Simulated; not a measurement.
SiO2 (rutile, P4_2/mnm), DFT-r²SCAN with PAW potentials, all energies at zero smearing, with the estimated change up to a 700 eV cutoff added, with one set of potentials and settings (totals compare only within such a set). Cell of 6 atoms (2 Si, 4 O): -3559.354 eV.

| element | reference phase | E (eV/atom) |
|---|---|---|
| Si | Fd-3m, 2 atoms in the cell | -639.0667 |
| O | C2/m, 4 atoms in the cell, spin-polarised | -566.0281 |

Formation energy per atom, worked out: (-3559.354 − 2×(-639.0667) − 4×(-566.0281))/6 = -2.851 eV/atom (-275 kJ per mol of atoms), at 0 K, without zero-point energy or fitted corrections.

Measured, for comparison: ΔH_f (eV/atom) -3.03 [room temperature; 298 K; as given in Tim J B Holland, Eleanor C R Green, Roger Powell, Journal of Petrology (2018), doi:10.1093/petrology/egy048] against -2.85. The calculation is for a static lattice.

This is a known high-pressure phase of the composition, computed here at zero pressure and temperature. The r²SCAN relaxation kept the symmetry of its start; its stability against distortions is not shown here. The volume moved by 38 % from the start of the relaxation. The references are the lowest solids computed at this level, not always the standard phases (solids in place of the gases).

Potentials: the later of the program's two PAW sets.
